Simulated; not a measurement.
ZrB2 (P6/mmm): measured values beside static-lattice DFT from the program (plane waves, PAW), each functional on its own relaxed cell.

Basis and source of the measured values:
- a, c, C11, C12, C13, C33: room temperature; as given in Yanhui Zhang, Alessandro Lunghi, Stefano Sanvito, Acta Materialia (2020), arXiv:1911.03307
- ΔH_f: room temperature; 298 K; as given in Amanda Wang, Ryan Kingsbury, Matthew McDermott et al., Scientific Reports (2021), doi:10.1038/s41598-021-94550-5

```
quantity        measured    LDA    PBE  PBEsol
--------------  --------  -----  -----  ------
a (Å)              3.170  3.133  3.171     [?]
c (Å)              3.532  3.489  3.543     [?]
C11 (GPa)            568    606      –     [?]
C12 (GPa)           57.0   59.8      –     [?]
C13 (GPa)            121    137      –     [?]
C33 (GPa)            441    472      –     [?]
ΔH_f (eV/atom)     -1.11  -1.08  -1.02     [?]
```

Task: Some entries are withheld; supply them.

Result: 
- a (Å), PBEsol: 3.155
- c (Å), PBEsol: 3.507
- C11 (GPa), PBEsol: 587
- C12 (GPa), PBEsol: 56.1
- C13 (GPa), PBEsol: 129
- C33 (GPa), PBEsol: 454
- ΔH_f (eV/atom), PBEsol: -1.08

Where the basis is not the static lattice, differences also hold thermal and zero-point effects, which the calculations leave out.

All cells were relaxed under the symmetry of their starts (and spin orders); stability against distortions was not tested throughout. Named crystals with no word on spin ran without spin polarisation. Scalar-relativistic: spin–orbit coupling is off unless named, which matters more the heavier the elements.

Potentials: the earlier of the program's two PAW sets. The files were generated under PBE; for other functionals the program regenerates the frozen cores, and for LDA and PBEsol the local potential too.

The program is a plane-wave DFT code.

Formation energies count from the lowest solids of the elements computed at the same level, not from gases.
